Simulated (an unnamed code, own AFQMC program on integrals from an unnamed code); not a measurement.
**NH (singlet): quantum Monte Carlo beside coupled cluster, cc-pVDZ**

How near does AFQMC come to the top of the ladder for NH (singlet)?

The runs use the unnamed code, Gaussian basis, and an in-house AFQMC program on its integrals; all values are calculated; cc-pVDZ, frozen cores.

The runs, in order: Full CI; PBE (unrestricted); r2SCAN (unrestricted); PBE0 (unrestricted); B3LYP (unrestricted); wB97M-V (unrestricted); B2PLYP (unrestricted); CCSD(T) on RHF; Full CI in the symmetry of the determinant; CCSDT(Q) on RHF; CCSDTQ on RHF; Phaseless AFQMC, CISD trial on RHF; Phaseless AFQMC, single-determinant trial on RHF; Free-projection AFQMC, CISD trial on RHF; Free-projection AFQMC, CISD trial on RHF; UHF; CCSD(T) on UHF; CCSDT(Q) on UHF; CCSDTQ on UHF; Phaseless AFQMC, CISD trial on UHF; Phaseless AFQMC, single-determinant trial on UHF; Free-projection AFQMC, CISD trial on UHF; Free-projection AFQMC, CISD trial on UHF.

## Step 1: What is computed

The geometry is a PBE0/def2-TZVP stationary point (not a proven minimum).

2 atoms, charge 0, spin multiplicity 1.

Atoms are counted from 1 here; the program's logs count them from 0.

Bond lengths: N1–H2 1.039 Å.

## Step 2: Full CI

in.yaml

```yaml
crystal:
  periodic: [false, false, false]
  atoms:
    - {symbol: N, position_ang: [0.000000, 0.000000, 0.000000]}
    - {symbol: H, position_ang: [0.000000, 0.000000, 1.038535]}
basis:
  gaussian: {orbitals: cc-pVDZ}
correlation: {method: fci, electrons: outside_noble_gas}
```

Run with:

```
$ dft run in.yaml --threads 1 --pin off --events-out ev --progress --plain --max-ram 1843MiB
```

Output (excerpt; [...] marks lines left out):

```text
Functional definition: HF
  name "HF"
  cite "Fock, Z. Phys. 61, 126 (1930) doi:10.1007/BF01340294"
  parent pbe
[...]
308 factors; integrals over basis functions are off by at most 2.4e-7 eV
[...]
mean field -1492.75290299 eV, -54.8576573605 hartree, gradient 1.4e-6 eV, S^2 0.000000; 2 other end points of the search recorded, 0 dependent functions left out; unrestricted orbitals would lower it
[...]
unrestricted determinant -1494.81357799 eV, -54.9333857700 hartree, S^2 1.0071
1 core orbitals not correlated: weight in the atoms' cores, before any rotation towards them, 1.000 or more for the frozen orbitals, at most 0.000 for the correlated occupied ones
reference -1492.75290299 eV, -54.8576573605 hartree; 3, 3 occupied and 15, 15 virtual orbitals, 308 factors
state -1497.29457122 eV, -55.0245605895 hartree
Total energy: -1497.29457122 eV, -55.0245605895 hartree
```

Run time: 0.91 s. Hardware: 1 thread of Intel Xeon 6975P-C (Granite Rapids), shared host.

From the report: 166,400 determinants, symmetry A2.

## Step 3: PBE (unrestricted)

in.yaml: that of step 2 with these lines changed.

```diff
@@ -7,2 +7,4 @@
   gaussian: {orbitals: cc-pVDZ}
-correlation: {method: fci, electrons: outside_noble_gas}
+magnetization: {spin_polarized: true, initial_magnetization: 0}
+hamiltonian: {xc: {name: PBE}}
+output: {orbitals: {seedname: orbitals}}
```

Same command.

Output (excerpt; [...] marks lines left out):

```text
Functional definition: PBE
  name "PBE"
  cite "Perdew, Burke & Ernzerhof, Phys. Rev. Lett. 77, 3865 (1996) doi:10.1103/PhysRevLett.77.3865"
  parent pbe
[...]
182 factors; integrals over basis functions are off by at most 5.9e-4 eV
[...]
mean field -1500.08912347 eV, -55.1272584906 hartree, gradient 7.9e-6 eV, S^2 1.002499; 5 other end points of the search recorded, 0 dependent functions left out
reference -1500.08913675 eV, -55.1272589788 hartree; 4, 4 occupied and 15, 15 virtual orbitals, 182 factors
Total energy: -1500.08913675 eV, -55.1272589788 hartree
```

It took 0.48 s on 1 thread of Intel Xeon 6975P-C (Granite Rapids), shared host.

From the report: ⟨S²⟩ of the determinant 1.002 (pure singlet: 0.00). The determinant is far from a pure spin state, so its energy mixes those of several spin states (harmless only where they are near-degenerate, as at dissociation).

## Step 4: r2SCAN (unrestricted)

in.yaml: that of step 3 with these lines changed.

```diff
@@ -8,3 +8,2 @@
 magnetization: {spin_polarized: true, initial_magnetization: 0}
-hamiltonian: {xc: {name: PBE}}
-output: {orbitals: {seedname: orbitals}}
+hamiltonian: {xc: {name: r2SCAN}}
```

Launched as before.

Output (excerpt; [...] marks lines left out):

```text
Functional definition: r2SCAN
  name "r2SCAN"
  cite "Furness, Kaplan, Ning, Perdew & Sun, J. Phys. Chem. Lett. 11, 8208 (2020) doi:10.1021/acs.jpclett.0c02405"
  cite "Furness, Kaplan, Ning, Perdew & Sun, J. Phys. Chem. Lett. 11, 9248 (2020) doi:10.1021/acs.jpclett.0c03077"
  parent r2scan
[...]
182 factors; integrals over basis functions are off by at most 5.9e-4 eV
[...]
mean field -1501.36096799 eV, -55.1739979145 hartree, gradient 8.4e-6 eV, S^2 1.004664; 4 other end points of the search recorded, 0 dependent functions left out
reference -1501.36097183 eV, -55.1739980557 hartree; 4, 4 occupied and 15, 15 virtual orbitals, 182 factors
Total energy: -1501.36097183 eV, -55.1739980557 hartree
```

Run time: 1.2 s. Hardware: 1 thread of Intel Xeon 6975P-C (Granite Rapids), shared host.

From the report: ⟨S²⟩ of the determinant 1.005 (pure singlet: 0.00). The determinant is far from a pure spin state, so its energy mixes those of several spin states (harmless only where they are near-degenerate, as at dissociation).

## Step 5: PBE0 (unrestricted)

in.yaml: that of step 4 with these lines changed.

```diff
@@ -8,2 +8,3 @@
 magnetization: {spin_polarized: true, initial_magnetization: 0}
-hamiltonian: {xc: {name: r2SCAN}}
+hamiltonian: {xc: {name: PBE0}}
+output: {orbitals: {seedname: orbitals}}
```

The command is unchanged.

Output (excerpt; [...] marks lines left out):

```text
Functional definition: PBE0
  name "PBE0"
  cite "Adamo & Barone, J. Chem. Phys. 110, 6158 (1999) doi:10.1063/1.478522"
  cite "Perdew, Burke & Ernzerhof, Phys. Rev. Lett. 77, 3865 (1996) doi:10.1103/PhysRevLett.77.3865"
  parent pbe
[...]
182 factors; integrals over basis functions are off by at most 5.9e-4 eV
[...]
mean field -1500.34398609 eV, -55.1366245193 hartree, gradient 8.1e-5 eV, S^2 1.003291; 4 other end points of the search recorded, 0 dependent functions left out
reference -1500.34399556 eV, -55.1366248670 hartree; 4, 4 occupied and 15, 15 virtual orbitals, 182 factors
Total energy: -1500.34399556 eV, -55.1366248670 hartree
```

Wall time 0.36 s (1 thread of Intel Xeon 6975P-C (Granite Rapids), shared host).

From the report: ⟨S²⟩ of the determinant 1.003 (pure singlet: 0.00). The determinant is far from a pure spin state, so its energy mixes those of several spin states (harmless only where they are near-degenerate, as at dissociation).

## Step 6: B3LYP (unrestricted)

in.yaml: that of step 5 with these lines changed.

```diff
@@ -8,3 +8,2 @@
 magnetization: {spin_polarized: true, initial_magnetization: 0}
-hamiltonian: {xc: {name: PBE0}}
-output: {orbitals: {seedname: orbitals}}
+hamiltonian: {xc: {name: B3LYP}}
```

Launched as before.

Output (excerpt; [...] marks lines left out):

```text
Functional definition: B3LYP
  name "B3LYP"
  cite "Stephens, Devlin, Chabalowski & Frisch, J. Phys. Chem. 98, 11623 (1994) doi:10.1021/j100096a001"
  cite "Becke, Phys. Rev. A 38, 3098 (1988) doi:10.1103/PhysRevA.38.3098"
  cite "Lee, Yang & Parr, Phys. Rev. B 37, 785 (1988) doi:10.1103/PhysRevB.37.785"
  cite "Vosko, Wilk & Nusair, Can. J. Phys. 58, 1200 (1980) doi:10.1139/p80-159"
[...]
182 factors; integrals over basis functions are off by at most 5.9e-4 eV
[...]
mean field -1502.10827216 eV, -55.2014608364 hartree, gradient 1.3e-5 eV, S^2 1.002627; 3 other end points of the search recorded, 0 dependent functions left out
reference -1502.10837604 eV, -55.2014646540 hartree; 4, 4 occupied and 15, 15 virtual orbitals, 182 factors
Total energy: -1502.10837604 eV, -55.2014646540 hartree
```

Run time: 0.33 s. Hardware: 1 thread of Intel Xeon 6975P-C (Granite Rapids), shared host.

From the report: ⟨S²⟩ of the determinant 1.003 (pure singlet: 0.00). The determinant is far from a pure spin state, so its energy mixes those of several spin states (harmless only where they are near-degenerate, as at dissociation).

## Step 7: wB97M-V (unrestricted)

in.yaml: that of step 6 with these lines changed.

```diff
@@ -8,2 +8,3 @@
 magnetization: {spin_polarized: true, initial_magnetization: 0}
-hamiltonian: {xc: {name: B3LYP}}
+hamiltonian: {xc: {name: wB97M-V}}
+output: {orbitals: {seedname: orbitals}}
```

Launched as before.

Output (excerpt; [...] marks lines left out):

```text
Functional definition: wB97M-V
  name "wB97M-V"
  cite "Mardirossian & Head-Gordon, J. Chem. Phys. 144, 214110 (2016) doi:10.1063/1.4952647"
  cite "Becke, J. Chem. Phys. 107, 8554 (1997) doi:10.1063/1.475007"
  cite "Vydrov & Van Voorhis, J. Chem. Phys. 133, 244103 (2010) doi:10.1063/1.3521275"
  # Of w^i u^j: cxij and so on, Table III.
[...]
  gx(w, u) = 1 - cx + cx01*u + cx10*w
[...]
182 factors; integrals over basis functions are off by at most 5.9e-4 eV
50 factors; integrals over basis functions are off by at most 1.8e-5 eV
[...]
mean field -1501.22025875 eV, -55.1688269453 hartree, gradient 2.0e-5 eV, S^2 1.001555; 3 other end points of the search recorded, 0 dependent functions left out
reference -1501.22027422 eV, -55.1688275140 hartree; 4, 4 occupied and 15, 15 virtual orbitals, 182 factors
Total energy: -1501.22027422 eV, -55.1688275140 hartree
```

Run time: 0.78 s. Hardware: 1 thread of Intel Xeon 6975P-C (Granite Rapids), shared host.

From the report: ⟨S²⟩ of the determinant 1.002 (pure singlet: 0.00). The determinant is far from a pure spin state, so its energy mixes those of several spin states (harmless only where they are near-degenerate, as at dissociation).

## Step 8: B2PLYP (unrestricted)

in.yaml: that of step 7 with these lines changed.

```diff
@@ -8,3 +8,3 @@
 magnetization: {spin_polarized: true, initial_magnetization: 0}
-hamiltonian: {xc: {name: wB97M-V}}
-output: {orbitals: {seedname: orbitals}}
+hamiltonian: {xc: {name: B2PLYP}}
+correlation: {electrons: outside_noble_gas}
```

Same command.

Output (excerpt; [...] marks lines left out):

```text
Functional definition: B2PLYP
  name "B2PLYP"
  cite "Grimme, J. Chem. Phys. 124, 034108 (2006) doi:10.1063/1.2148954"
  cite "Becke, Phys. Rev. A 38, 3098 (1988) doi:10.1103/PhysRevA.38.3098"
  cite "Lee, Yang & Parr, Phys. Rev. B 37, 785 (1988) doi:10.1103/PhysRevB.37.785"
[...]
182 factors; integrals over basis functions are off by at most 5.9e-4 eV
[...]
mean field -1499.71107847 eV, -55.1133655930 hartree, gradient 1.2e-6 eV, S^2 1.004179; 5 other end points of the search recorded, 0 dependent functions left out
1 core orbitals not correlated: weight in the atoms' cores, before any rotation towards them, 1.000 or more for the frozen orbitals, at most 0.000 for the correlated occupied ones
reference -1499.71114314 eV, -55.1133679697 hartree; 3, 3 occupied and 15, 15 virtual orbitals, 182 factors
second order -3.40842275 eV of doubles, -0.00000000 eV of singles
Total energy: -1500.63141728 eV, -55.1471874206 hartree
```

Wall time 0.39 s (1 thread of Intel Xeon 6975P-C (Granite Rapids), shared host).

From the report: ⟨S²⟩ of the determinant 1.004 (pure singlet: 0.00). The determinant is far from a pure spin state, so its energy mixes those of several spin states (harmless only where they are near-degenerate, as at dissociation).

## Step 9: CCSD(T) on RHF

in.yaml

```yaml
crystal:
  periodic: [false, false, false]
  atoms:
    - {symbol: N, position_ang: [0.000000, 0.000000, 0.000000]}
    - {symbol: H, position_ang: [0.000000, 0.000000, 1.038535]}
basis:
  gaussian: {orbitals: cc-pVDZ}
magnetization: {spin_polarized: false}
correlation: {method: ccsd_t, electrons: outside_noble_gas, hamiltonian_folder: ham}
```

Same command.

Output (excerpt; [...] marks lines left out):

```text
Functional definition: HF
  name "HF"
  cite "Fock, Z. Phys. 61, 126 (1930) doi:10.1007/BF01340294"
  parent pbe
[...]
182 factors; integrals over basis functions are off by at most 5.9e-4 eV
[...]
mean field -1492.75289971 eV, -54.8576572403 hartree, gradient 1.4e-6 eV, S^2 0.000000; 2 other end points of the search recorded, 0 dependent functions left out; unrestricted orbitals would lower it
[...]
reference -1492.75289971 eV, -54.8576572403 hartree; 3, 3 occupied and 15, 15 virtual orbitals, 182 factors
second order -3.26316425 eV of doubles, -0.00000000 eV of singles
cycle   1  -3.74941694 eV  change   -4.9e-1 eV  update   4.9e-2
[...]
cycle  12  -4.12981103 eV  change   -2.6e-7 eV  update   1.9e-6
perturbative correction -0.18600308 eV, -0.0068354871 hartree
Total energy: -1497.06871382 eV, -55.0162604833 hartree
```

It took 0.21 s on 1 thread of Intel Xeon 6975P-C (Granite Rapids), shared host.

From the report: correlation -4.3158 eV; T1 0.006; largest double amplitude 0.36.

This run also writes the integrals to the folder ham.

## Step 10: Full CI in the symmetry of the determinant

in.yaml

```yaml
crystal:
  periodic: [false, false, false]
  atoms:
    - {symbol: N, position_ang: [0.000000, 0.000000, 0.000000]}
    - {symbol: H, position_ang: [0.000000, 0.000000, 1.038535]}
basis:
  gaussian: {orbitals: cc-pVDZ, occupation: {up: {"A1": 3, "B1": 1}, down: {"A1": 3, "B1": 1}}}
correlation: {method: fci, electrons: outside_noble_gas}
```

Launched as before.

Output (excerpt; [...] marks lines left out):

```text
Functional definition: HF
  name "HF"
  cite "Fock, Z. Phys. 61, 126 (1930) doi:10.1007/BF01340294"
  parent pbe
[...]
308 factors; integrals over basis functions are off by at most 2.4e-7 eV
[...]
mean field -1492.75290299 eV, -54.8576573605 hartree, gradient 2.1e-6 eV, S^2 0.000000; 0 other end points of the search recorded, 0 dependent functions left out; unrestricted orbitals would lower it
[...]
unrestricted determinant -1494.81357799 eV, -54.9333857700 hartree, S^2 1.0071
1 core orbitals not correlated: weight in the atoms' cores, before any rotation towards them, 1.000 or more for the frozen orbitals, at most 0.000 for the correlated occupied ones
reference -1492.75290299 eV, -54.8576573605 hartree; 3, 3 occupied and 15, 15 virtual orbitals, 308 factors
state -1497.29457066 eV, -55.0245605692 hartree
Total energy: -1497.29457066 eV, -55.0245605692 hartree
```

It took 0.33 s on 1 thread of Intel Xeon 6975P-C (Granite Rapids), shared host.

From the report: 166,656 determinants, symmetry A1.

## Step 11: CCSDT(Q) on RHF

in.yaml

```yaml
crystal:
  periodic: [false, false, false]
  atoms:
    - {symbol: N, position_ang: [0.000000, 0.000000, 0.000000]}
    - {symbol: H, position_ang: [0.000000, 0.000000, 1.038535]}
basis:
  gaussian: {orbitals: cc-pVDZ}
magnetization: {spin_polarized: false}
correlation: {method: ccsdt_q, electrons: outside_noble_gas}
```

The command is unchanged.

Output (excerpt; [...] marks lines left out):

```text
Functional definition: HF
  name "HF"
  cite "Fock, Z. Phys. 61, 126 (1930) doi:10.1007/BF01340294"
  parent pbe
[...]
308 factors; integrals over basis functions are off by at most 2.4e-7 eV
[...]
mean field -1492.75290299 eV, -54.8576573605 hartree, gradient 1.4e-6 eV, S^2 0.000000; 2 other end points of the search recorded, 0 dependent functions left out; unrestricted orbitals would lower it
unrestricted determinant -1494.81357799 eV, -54.9333857700 hartree, S^2 1.0071
[...]
reference -1492.75290299 eV, -54.8576573605 hartree; 3, 3 occupied and 15, 15 virtual orbitals, 308 factors
second order -3.26317120 eV of doubles, -0.00000000 eV of singles
cycle   1  -3.74941650 eV  change   -4.9e-1 eV  update   5.1e-2
[...]
cycle  24  -4.53020911 eV  change    7.1e-8 eV  update   4.1e-8
perturbative correction -0.01573177 eV, -0.0005781319 hartree
WARN: these amplitudes may be one of several solutions (largest doubles amplitude 0.96, level shift 0.00 eV)
Total energy: -1497.29884387 eV, -55.0247176066 hartree
```

Wall time 0.45 s (1 thread of Intel Xeon 6975P-C (Granite Rapids), shared host).

From the report: correlation -4.5459 eV; T1 0.006; largest double amplitude 0.96. The report flags that the cluster equations may have other roots.

(Continued in part 2 of 3.)
